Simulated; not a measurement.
# CHAlO (quintet): correlated methods under varied settings

Aim: run CHAlO (quintet) at one geometry under a spread of methods and options, and see what each costs and gives.

Computed with an electronic-structure code, Gaussian basis. Level: the settings change from run to run.

23 further runs of the same task are left out: 8 that didn't finish, 15 set aside as unsound or not needed.

### 1 What is computed

The geometry is a PBE0/def2-TZVP stationary point (not a proven minimum) of the parent state, kept for this charge and spin.

4 atoms, charge 0, spin multiplicity 5.

Atoms are counted from 1 here; the program's logs count them from 0.

Bond lengths: C1–Al2 1.941 Å, Al2–O3 1.648 Å, O3–H4 0.948 Å. Angles: C1–Al2–O3 180.0°, Al2–O3–H4 180.0°.

Geometry (Å):

```
C     0.0000    0.0000   -2.5169
Al    0.0000    0.0000   -0.5756
O     0.0000    0.0000    1.0721
H     0.0000    0.0000    2.0203
```

### 2 CCSDT(Q)/B on UHF/STO-3G

File in.yaml:

```yaml
crystal:
  periodic: [false, false, false]
  atoms:
    - {symbol: C, position_ang: [0.000000, 0.000000, -2.516875]}
    - {symbol: Al, position_ang: [0.000000, 0.000000, -0.575575]}
    - {symbol: O, position_ang: [0.000000, 0.000000, 1.072125]}
    - {symbol: H, position_ang: [0.000000, 0.000000, 2.020325]}
basis:
  gaussian: {orbitals: STO-3G, point_charges: [{charge: -1.00, position_ang: [4.946, 0.454, -0.643]}]}
magnetization: {spin_polarized: true, initial_magnetization: 4}
correlation: {method: ccsdt_q_b, electrons: outside_noble_gas, diis_vectors: 4}
output: {forces: true}
```

Started as:

```sh
> dft run in.yaml --threads 1 --pin off --events-out ev --progress --plain --max-ram 2393MiB
```

The program printed:

```text
Functional definition: HF
  name "HF"
  cite "Fock, Z. Phys. 61, 126 (1930) doi:10.1007/BF01340294"
  parent pbe
  exchange = exact_x
  correlation = 0
334 factors; integrals over basis functions are off by at most 5.8e-8 eV
mean field evaluation 1: about -9536.2437 eV, gradient 1.6e1 eV
mean field evaluation 2: about -9536.3100 eV, gradient 1.6e1 eV
mean field evaluation 4: about -9538.8245 eV, gradient 2.7e0 eV
mean field evaluation 8: about -9539.0645 eV, gradient 4.2e-3 eV
mean field evaluation 16: about -9538.7561 eV, gradient 2.7e0 eV
mean field evaluation 32: about -9537.2560 eV, gradient 2.6e-2 eV
mean field evaluation 64: about -9534.9098 eV, gradient 4.6e-1 eV
mean field evaluation 96: about -9537.1311 eV, gradient 1.5e-1 eV
mean field -9539.06409976 eV, -350.5541398565 hartree, gradient 2.2e-6 eV, S^2 6.013144; 5 other end points of the search recorded, 0 dependent functions left out
determinant -9539.06409976 eV, -350.5541398565 hartree, with singles and doubles -9541.22182196 eV, -350.6334346847 hartree
determinant -9537.25602542 eV, -350.4876943497 hartree, with singles and doubles -9539.22852143 eV, -350.5601822414 hartree
determinant -9537.12906888 eV, -350.4830287829 hartree, with singles and doubles -9539.09681255 eV, -350.5553420291 hartree
7 core orbitals not correlated: weight in the atoms' cores, before any rotation towards them, 0.999 or more for the frozen orbitals, at most 0.000 for the correlated occupied ones
reference -9539.06409976 eV, -350.5541398565 hartree; 9, 5 occupied and 4, 8 virtual orbitals, 334 factors
second order -1.66249353 eV of doubles, -0.00000000 eV of singles
cycle   1  -1.82245176 eV  change   -1.6e-1 eV  update   1.1e-1
cycle   2  -2.09187982 eV  change   -2.7e-1 eV  update   6.9e-2
cycle   3  -2.31430770 eV  change   -2.2e-1 eV  update   3.7e-2
cycle   4  -2.33552490 eV  change   -2.1e-2 eV  update   1.2e-2
cycle   5  -2.33959869 eV  change   -4.1e-3 eV  update   7.7e-3
cycle   6  -2.34321278 eV  change   -3.6e-3 eV  update   4.1e-3
cycle   7  -2.34499921 eV  change   -1.8e-3 eV  update   2.8e-3
cycle   8  -2.34640855 eV  change   -1.4e-3 eV  update   1.5e-3
cycle   9  -2.34608455 eV  change    3.2e-4 eV  update   9.4e-4
cycle  10  -2.34669344 eV  change   -6.1e-4 eV  update   7.2e-4
cycle  11  -2.34664634 eV  change    4.7e-5 eV  update   4.6e-4
cycle  12  -2.34676847 eV  change   -1.2e-4 eV  update   3.0e-4
cycle  13  -2.34688018 eV  change   -1.1e-4 eV  update   1.5e-4
cycle  14  -2.34686054 eV  change    2.0e-5 eV  update   1.2e-4
cycle  15  -2.34685047 eV  change    1.0e-5 eV  update   6.9e-5
cycle  16  -2.34689730 eV  change   -4.7e-5 eV  update   5.1e-5
cycle  17  -2.34685992 eV  change    3.7e-5 eV  update   3.5e-5
cycle  18  -2.34686252 eV  change   -2.6e-6 eV  update   2.4e-5
cycle  19  -2.34686587 eV  change   -3.4e-6 eV  update   1.6e-5
cycle  20  -2.34685221 eV  change    1.4e-5 eV  update   1.3e-5
cycle  21  -2.34684762 eV  change    4.6e-6 eV  update   9.9e-6
cycle  22  -2.34685139 eV  change   -3.8e-6 eV  update   6.6e-6
cycle  23  -2.34684464 eV  change    6.7e-6 eV  update   5.0e-6
cycle  24  -2.34684520 eV  change   -5.6e-7 eV  update   3.5e-6
cycle  25  -2.34684584 eV  change   -6.4e-7 eV  update   2.5e-6
cycle  26  -2.34684428 eV  change    1.6e-6 eV  update   1.7e-6
cycle  27  -2.34684454 eV  change   -2.6e-7 eV  update   1.4e-6
cycle  28  -2.34684543 eV  change   -9.0e-7 eV  update   9.1e-7
cycle  29  -2.34684483 eV  change    6.0e-7 eV  update   7.1e-7
perturbative correction -0.00002107 eV, -0.0000007743 hartree
the calculation of the forces begins
Total energy: -9541.41096567 eV, -350.6403855876 hartree
Atom 0 at     0.000000     0.000000    -2.516875 Å, force     0.283436     0.026017    -0.640313 eV/Å
Atom 1 at     0.000000     0.000000    -0.575575 Å, force    -0.441920    -0.040564     0.813891 eV/Å
Atom 2 at     0.000000     0.000000     1.072125 Å, force    -0.069957    -0.006421    -4.682626 eV/Å
Atom 3 at     0.000000     0.000000     2.020325 Å, force     0.292080     0.026810     4.489435 eV/Å
Dipole moment:     0.109360     0.010038     0.270355 e Å
```

It took 11 s on 1 thread of Arm Neoverse V2, shared host; peak memory 0.32 GiB.

From the report: ⟨S²⟩ of the determinant 6.013 (pure quintet: 6.00); correlation -2.3469 eV; T1 0.027; largest double amplitude 0.06.

### 3 BCCD(T)/STO-3G

File in.yaml:

```yaml
crystal:
  periodic: [false, false, false]
  atoms:
    - {symbol: C, position_ang: [0.000000, 0.000000, -2.516875]}
    - {symbol: Al, position_ang: [0.000000, 0.000000, -0.575575]}
    - {symbol: O, position_ang: [0.000000, 0.000000, 1.072125]}
    - {symbol: H, position_ang: [0.000000, 0.000000, 2.020325]}
basis:
  gaussian: {orbitals: STO-3G, fitting: {mean_field: def2-universal-jkfit}}
magnetization: {spin_polarized: false, initial_magnetization: 4}
hamiltonian: {xc: {name: B3LYP}, pseudopotentials: {relativity: none}}
correlation: {method: bccd_t, electrons: all}
accuracy: high
```

The command is unchanged.

The program printed:

```text
Functional definition: B3LYP
  name "B3LYP"
  cite "Stephens, Devlin, Chabalowski & Frisch, J. Phys. Chem. 98, 11623 (1994) doi:10.1021/j100096a001"
  cite "Becke, Phys. Rev. A 38, 3098 (1988) doi:10.1103/PhysRevA.38.3098"
  cite "Lee, Yang & Parr, Phys. Rev. B 37, 785 (1988) doi:10.1103/PhysRevB.37.785"
  cite "Vosko, Wilk & Nusair, Can. J. Phys. 58, 1200 (1980) doi:10.1139/p80-159"
  parameter a0 = 0.2
  parameter ax = 0.72
  parameter ac = 0.81
  exchange = (1 - a0 - ax)*slater_x + ax*b88_x + a0*exact_x
  correlation = (1 - ac)*vwn_rpa_c + ac*lyp_c
298 factors; integrals over basis functions are off by at most 7.0e-3 eV
mean field evaluation 1: about -9562.4825 eV, gradient 2.7e1 eV
mean field evaluation 2: about -9562.4814 eV, gradient 2.7e1 eV
mean field evaluation 4: about -9558.7309 eV, gradient 3.0e1 eV
mean field evaluation 8: about -9565.8414 eV, gradient 1.3e-1 eV
mean field evaluation 16: about -9565.8417 eV, gradient 4.4e-6 eV
mean field evaluation 32: about -9558.8364 eV, gradient 1.1e1 eV
mean field -9565.84167972 eV, -351.5381977694 hartree, gradient 3.8e-8 eV, S^2 6.000000; 0 other end points of the search recorded, 0 dependent functions left out
reference -9538.09238363 eV, -350.5184299473 hartree; 16, 12 occupied and 4, 8 virtual orbitals, 298 factors
second order -2.58992690 eV of doubles, -0.62116930 eV of singles
cycle   1  -2.77909268 eV  change    3.9e-1 eV  update   1.5e-1
cycle   2  -3.10133054 eV  change   -3.2e-1 eV  update   6.3e-2
cycle   3  -3.17705622 eV  change   -7.6e-2 eV  update   2.7e-2
cycle   4  -3.18938746 eV  change   -1.2e-2 eV  update   9.2e-3
cycle   5  -3.18556645 eV  change    3.8e-3 eV  update   4.1e-3
cycle   6  -3.18305639 eV  change    2.5e-3 eV  update   1.6e-3
cycle   7  -3.18242674 eV  change    6.3e-4 eV  update   5.6e-4
cycle   8  -3.18249796 eV  change   -7.1e-5 eV  update   2.7e-4
cycle   9  -3.18251770 eV  change   -2.0e-5 eV  update   6.4e-5
cycle  10  -3.18249583 eV  change    2.2e-5 eV  update   2.0e-5
cycle  11  -3.18249355 eV  change    2.3e-6 eV  update   7.1e-6
cycle  12  -3.18249483 eV  change   -1.3e-6 eV  update   3.5e-6
cycle  13  -3.18249414 eV  change    7.0e-7 eV  update   1.5e-6
cycle  14  -3.18249472 eV  change   -5.8e-7 eV  update   7.2e-7
cycle  15  -3.18249455 eV  change    1.7e-7 eV  update   3.4e-7
cycle  16  -3.18249439 eV  change    1.7e-7 eV  update   1.4e-7
cycle  17  -3.18249447 eV  change   -8.3e-8 eV  update   5.9e-8
cycle  18  -3.18249423 eV  change    2.4e-7 eV  update   5.8e-8
cycle  19  -3.18249431 eV  change   -7.4e-8 eV  update   3.3e-8
cycle  20  -3.18249428 eV  change    3.0e-8 eV  update   1.4e-8
cycle  21  -3.18249427 eV  change    5.7e-9 eV  update   5.1e-9
cycle  22  -3.18249427 eV  change  -3.9e-10 eV  update   2.3e-9
perturbative correction -0.24303175 eV, -0.0089312523 hartree
Total energy: -9541.51790966 eV, -350.6443157069 hartree
```

Wall time 2.2 s (1 thread of Arm Neoverse V2, shared host).

From the report: correlation -3.4255 eV; largest double amplitude 0.06.

### 4 CASCI(10,8)/STO-3G

File in.yaml:

```yaml
crystal:
  periodic: [false, false, false]
  atoms:
    - {symbol: C, position_ang: [0.000000, 0.000000, -2.516875]}
    - {symbol: Al, position_ang: [0.000000, 0.000000, -0.575575]}
    - {symbol: O, position_ang: [0.000000, 0.000000, 1.072125]}
    - {symbol: H, position_ang: [0.000000, 0.000000, 2.020325]}
basis:
  gaussian: {orbitals: STO-3G}
magnetization: {spin_polarized: false, initial_magnetization: 4}
correlation: {active_space: {window: {electrons: 10, orbitals: 8}, fixed_orbitals: true}}
```

Same command.

The program printed:

```text
Functional definition: HF
  name "HF"
  cite "Fock, Z. Phys. 61, 126 (1930) doi:10.1007/BF01340294"
  parent pbe
  exchange = exact_x
  correlation = 0
241 factors; integrals over basis functions are off by at most 5.2e-5 eV
mean field evaluation 1: about -9535.9723 eV, gradient 2.3e1 eV
mean field evaluation 2: about -9536.0358 eV, gradient 2.3e1 eV
mean field evaluation 4: about -9538.6851 eV, gradient 2.3e0 eV
mean field evaluation 8: about -9538.8015 eV, gradient 1.2e-1 eV
mean field -9538.80190294 eV, -350.5445043007 hartree, gradient 1.8e-6 eV, S^2 6.000000; 0 other end points of the search recorded, 0 dependent functions left out
reference -9538.80190294 eV, -350.5445043007 hartree; 16, 12 occupied and 4, 8 virtual orbitals, 241 factors
state -9538.99312854 eV, -350.5515317119 hartree
WARN: the results are in doubt because the space or a class takes a part of the degenerate orbitals at 11.0891 eV
Total energy: -9538.99312854 eV, -350.5515317119 hartree
In doubt: the space or a class takes a part of the degenerate orbitals at 11.0891 eV
```

Run time: 0.09 s. Hardware: 1 thread of Arm Neoverse V2, shared host.

From the report: 116 determinants; active occupations 2.00, 1.99, 1.99, 1.00, 1.00, 1.00, 1.00, 0.01. Mind the lines of doubt at the end of the log.

### 5 CISD/6-31G

in.yaml: that of step 4 with these lines changed.

```diff
@@ -8,4 +8,5 @@
 basis:
-  gaussian: {orbitals: STO-3G}
+  gaussian: {orbitals: 6-31G}
 magnetization: {spin_polarized: false, initial_magnetization: 4}
-correlation: {active_space: {window: {electrons: 10, orbitals: 8}, fixed_orbitals: true}}
+correlation: {active_space: {ras: {orbitals: [5, 4, 17], electrons: 14, max_holes: 2, max_particles: 2}, fixed_orbitals: true}}
+scf: {lower_state_search: off}
```

Same command.

The program printed:

```text
Functional definition: HF
  name "HF"
  cite "Fock, Z. Phys. 61, 126 (1930) doi:10.1007/BF01340294"
  parent pbe
  exchange = exact_x
  correlation = 0
these checks for a lower state are left out or cut short: stability, starts, cluster_reference, orbital_swaps, neighbouring_geometries, increment
372 factors; integrals over basis functions are off by at most 2.8e-4 eV
mean field evaluation 1: about -9656.8830 eV, gradient 3.5e1 eV
mean field evaluation 2: about -9656.8901 eV, gradient 3.5e1 eV
mean field evaluation 4: about -9660.1156 eV, gradient 2.5e0 eV
mean field evaluation 8: about -9660.2161 eV, gradient 1.3e-1 eV
mean field -9660.21636617 eV, -355.0064035269 hartree, gradient 8.1e-6 eV, S^2 6.000000; 0 other end points of the search recorded, 0 dependent functions left out
reference -9660.21636617 eV, -355.0064035269 hartree; 16, 12 occupied and 17, 21 virtual orbitals, 372 factors
state -9665.20351371 eV, -355.1896778186 hartree
Total energy: -9665.20351371 eV, -355.1896778186 hartree
Checks for a lower state left out: stability, starts, cluster_reference, orbital_swaps, neighbouring_geometries, increment
```

It took 9.5 s on 1 thread of Arm Neoverse V2, shared host.

From the report: 50,220 determinants.

### 6 MRCISD+Q(6,8)/STO-3G

File in.yaml:

```yaml
crystal:
  periodic: [false, false, false]
  atoms:
    - {symbol: C, position_ang: [0.000000, 0.000000, -2.516875]}
    - {symbol: Al, position_ang: [0.000000, 0.000000, -0.575575]}
    - {symbol: O, position_ang: [0.000000, 0.000000, 1.072125]}
    - {symbol: H, position_ang: [0.000000, 0.000000, 2.020325]}
basis:
  gaussian: {orbitals: STO-3G, fitting: {mean_field: def2-universal-jkfit}}
magnetization: {spin_polarized: false, initial_magnetization: 4}
correlation: {method: fic_mrcisd_q, electrons: outside_noble_gas, active_space: {window: {electrons: 6, orbitals: 8}}}
```

The command is unchanged.

The program printed:

```text
Functional definition: HF
  name "HF"
  cite "Fock, Z. Phys. 61, 126 (1930) doi:10.1007/BF01340294"
  parent pbe
  exchange = exact_x
  correlation = 0
298 factors; integrals over basis functions are off by at most 7.0e-3 eV
mean field evaluation 1: about -9536.0455 eV, gradient 2.3e1 eV
mean field evaluation 2: about -9538.2643 eV, gradient 8.4e0 eV
mean field evaluation 4: about -9538.8006 eV, gradient 7.3e-1 eV
mean field evaluation 8: about -9538.8131 eV, gradient 2.7e-6 eV
mean field -9538.81312514 eV, -350.5449167091 hartree, gradient 2.7e-6 eV, S^2 6.000000; 0 other end points of the search recorded, 0 dependent functions left out
reference -9538.81312514 eV, -350.5449167091 hartree; 16, 12 occupied and 4, 8 virtual orbitals, 298 factors
state -9539.60370391 eV, -350.5739699430 hartree
contracted CI cycle   1: correlation 0.00000000 eV, 0.0000000000 hartree, residual 8.85e0 eV
contracted CI cycle   2: correlation -1.36451659 eV, -0.0501450600 hartree, residual 2.33e0 eV
contracted CI cycle   3: correlation -1.55026581 eV, -0.0569712176 hartree, residual 9.40e-1 eV
contracted CI cycle   4: correlation -1.57377321 eV, -0.0578350987 hartree, residual 2.52e-1 eV
contracted CI cycle   5: correlation -1.57552460 eV, -0.0578994611 hartree, residual 8.33e-2 eV
contracted CI cycle   6: correlation -1.57569097 eV, -0.0579055751 hartree, residual 2.10e-2 eV
contracted CI cycle   7: correlation -1.57570267 eV, -0.0579060049 hartree, residual 7.09e-3 eV
contracted CI cycle   8: correlation -1.57570394 eV, -0.0579060517 hartree, residual 1.99e-3 eV
contracted CI cycle   9: correlation -1.57570404 eV, -0.0579060553 hartree, residual 6.22e-4 eV
state -9539.60370391 eV, -350.5739699430 hartree; corrected -9541.26074500 eV, -350.6348650800 hartree
Total energy: -9541.26074500 eV, -350.6348650800 hartree
```

Run time: 2.4 s. Hardware: 1 thread of Arm Neoverse V2, shared host.

From the report: 120 determinants; active occupations 1.96, 1.01, 1.00, 1.00, 0.99, 0.02, 0.02, 0.01.

### 7 BCCD(T) on ROHF/def2-SVP

File in.yaml:

```yaml
crystal:
  periodic: [false, false, false]
  atoms:
    - {symbol: C, position_ang: [0.000000, 0.000000, -2.516875]}
    - {symbol: Al, position_ang: [0.000000, 0.000000, -0.575575]}
    - {symbol: O, position_ang: [0.000000, 0.000000, 1.072125]}
    - {symbol: H, position_ang: [0.000000, 0.000000, 2.020325]}
basis:
  gaussian: {orbitals: def2-SVP}
magnetization: {spin_polarized: false, initial_magnetization: 4}
correlation: {method: bccd_t, electrons: valence}
scf: {lower_state_search: full}
```

The command is unchanged.

The program printed:

```text
Functional definition: HF
  name "HF"
  cite "Fock, Z. Phys. 61, 126 (1930) doi:10.1007/BF01340294"
  parent pbe
  exchange = exact_x
  correlation = 0
485 factors; integrals over basis functions are off by at most 9.9e-4 eV
mean field evaluation 1: about -9654.0897 eV, gradient 3.5e1 eV
mean field evaluation 2: about -9654.0970 eV, gradient 3.5e1 eV
mean field evaluation 4: about -9657.2676 eV, gradient 2.4e0 eV
mean field evaluation 8: about -9657.3551 eV, gradient 1.5e-1 eV
mean field evaluation 16: about -9655.9349 eV, gradient 2.6e1 eV
mean field evaluation 32: about -9594.6688 eV, gradient 9.6e1 eV
mean field evaluation 64: about -9586.1015 eV, gradient 1.9e2 eV
mean field evaluation 96: about -9598.9921 eV, gradient 1.7e2 eV
mean field evaluation 128: about -9657.3556 eV, gradient 8.8e-4 eV
mean field evaluation 160: about -9655.1968 eV, gradient 1.9e1 eV
mean field evaluation 192: about -9650.1065 eV, gradient 1.2e-2 eV
mean field evaluation 224: about -9648.6610 eV, gradient 3.0e-3 eV
mean field evaluation 256: about -9655.5989 eV, gradient 5.8e-3 eV
mean field -9657.35560229 eV, -354.9012723934 hartree, gradient 2.7e-6 eV, S^2 6.000000; 8 other end points of the search recorded, 0 dependent functions left out
mean field evaluation 288: about -9656.5236 eV, gradient 4.5e0 eV
determinant -9657.35560229 eV, -354.9012723934 hartree, with singles and doubles -9665.92712226 eV, -355.2162699425 hartree
determinant -9655.59888674 eV, -354.8367142877 hartree, with singles and doubles -9663.96849014 eV, -355.1442915394 hartree
7 core orbitals not correlated: weight in the atoms' cores, before any rotation towards them, 1.000 or more for the frozen orbitals, at most 0.000 for the correlated occupied ones
reference -9657.35560229 eV, -354.9012723934 hartree; 9, 5 occupied and 35, 39 virtual orbitals, 485 factors
second order -7.90759822 eV of doubles, -0.05023866 eV of singles
cycle   1  -8.54855574 eV  change    2.3e-2 eV  update   1.1e-2
cycle   2  -8.55141616 eV  change   -2.9e-3 eV  update   3.7e-3
cycle   3  -8.55194444 eV  change   -5.3e-4 eV  update   1.9e-3
cycle   4  -8.55071797 eV  change    1.2e-3 eV  update   8.2e-4
cycle   5  -8.55126982 eV  change   -5.5e-4 eV  update   4.3e-4
cycle   6  -8.55140048 eV  change   -1.3e-4 eV  update   1.7e-4
cycle   7  -8.55139314 eV  change    7.3e-6 eV  update   5.4e-5
cycle   8  -8.55139584 eV  change   -2.7e-6 eV  update   1.9e-5
cycle   9  -8.55139879 eV  change   -2.9e-6 eV  update   6.7e-6
perturbative correction -0.24029559 eV, -0.0088307000 hartree
Total energy: -9666.14729667 eV, -355.2243612026 hartree
```

Run time: 3.1 s. Hardware: 1 thread of Arm Neoverse V2, shared host.

From the report: correlation -8.7917 eV; largest double amplitude 0.04.

### 8 BCCD on ROHF/cc-pVDZ

in.yaml: that of step 7 with these lines changed.

```diff
@@ -8,5 +8,6 @@
 basis:
-  gaussian: {orbitals: def2-SVP}
+  gaussian: {orbitals: cc-pVDZ}
 magnetization: {spin_polarized: false, initial_magnetization: 4}
-correlation: {method: bccd_t, electrons: valence}
-scf: {lower_state_search: full}
+correlation: {method: bccd, electrons: valence, diis_vectors: 12}
+scf: {lower_state_search: off}
+output: {forces: true}
```

The command is unchanged.

The program printed:

```text
Functional definition: HF
  name "HF"
  cite "Fock, Z. Phys. 61, 126 (1930) doi:10.1007/BF01340294"
  parent pbe
  exchange = exact_x
  correlation = 0
these checks for a lower state are left out or cut short: starts, cluster_reference, orbital_swaps, neighbouring_geometries, increment
486 factors; integrals over basis functions are off by at most 1.4e-3 eV
mean field evaluation 1: about -9658.6357 eV, gradient 3.6e1 eV
mean field evaluation 2: about -9658.6397 eV, gradient 3.6e1 eV
mean field evaluation 4: about -9661.8224 eV, gradient 2.4e0 eV
mean field evaluation 8: about -9661.9020 eV, gradient 1.8e-1 eV
mean field -9661.90290669 eV, -355.0683827480 hartree, gradient 1.1e-6 eV, S^2 6.000000; 0 other end points of the search recorded, 0 dependent functions left out
7 core orbitals not correlated: weight in the atoms' cores, before any rotation towards them, 1.000 or more for the frozen orbitals, at most 0.000 for the correlated occupied ones
reference -9661.90290669 eV, -355.0683827480 hartree; 9, 5 occupied and 35, 39 virtual orbitals, 486 factors
second order -8.00786914 eV of doubles, -0.04911516 eV of singles
cycle   1  -8.38762942 eV  change   -3.3e-1 eV  update   8.7e-2
cycle   2  -8.61161119 eV  change   -2.2e-1 eV  update   3.3e-2
cycle   3  -8.69397887 eV  change   -8.2e-2 eV  update   2.3e-2
cycle   4  -8.68661004 eV  change    7.4e-3 eV  update   8.5e-3
cycle   5  -8.68175599 eV  change    4.9e-3 eV  update   4.2e-3
cycle   6  -8.68352666 eV  change   -1.8e-3 eV  update   1.8e-3
cycle   7  -8.68383917 eV  change   -3.1e-4 eV  update   6.8e-4
cycle   8  -8.68403363 eV  change   -1.9e-4 eV  update   2.7e-4
cycle   9  -8.68417441 eV  change   -1.4e-4 eV  update   9.6e-5
cycle  10  -8.68419869 eV  change   -2.4e-5 eV  update   4.1e-5
cycle  11  -8.68418760 eV  change    1.1e-5 eV  update   1.3e-5
cycle  12  -8.68419182 eV  change   -4.2e-6 eV  update   4.8e-6
cycle  13  -8.68419135 eV  change    4.7e-7 eV  update   1.5e-6
cycle  14  -8.68419066 eV  change    6.9e-7 eV  update   5.9e-7
cycle  15  -8.68419096 eV  change   -3.0e-7 eV  update   2.4e-7
the calculation of the forces begins
mean field evaluation 16: about -9661.8975 eV, gradient 3.2e-2 eV
Total energy: -9670.58709766 eV, -355.3875208795 hartree
Atom 0 at     0.000000     0.000000    -2.516875 Å, force     0.000000     0.000000    -0.671797 eV/Å
Atom 1 at     0.000000     0.000000    -0.575575 Å, force    -0.000000     0.000000    -1.035253 eV/Å
Atom 2 at     0.000000     0.000000     1.072125 Å, force    -0.000000    -0.000000     1.196821 eV/Å
Atom 3 at     0.000000     0.000000     2.020325 Å, force     0.000000    -0.000000     0.510229 eV/Å
Dipole moment:    -0.000000    -0.000000     0.342827 e Å
Checks for a lower state left out: starts, cluster_reference, orbital_swaps, neighbouring_geometries, increment
```

Wall time 4.3 s (1 thread of Arm Neoverse V2, shared host).

From the report: correlation -8.6842 eV; largest double amplitude 0.04.

[end of part 1 of 2]
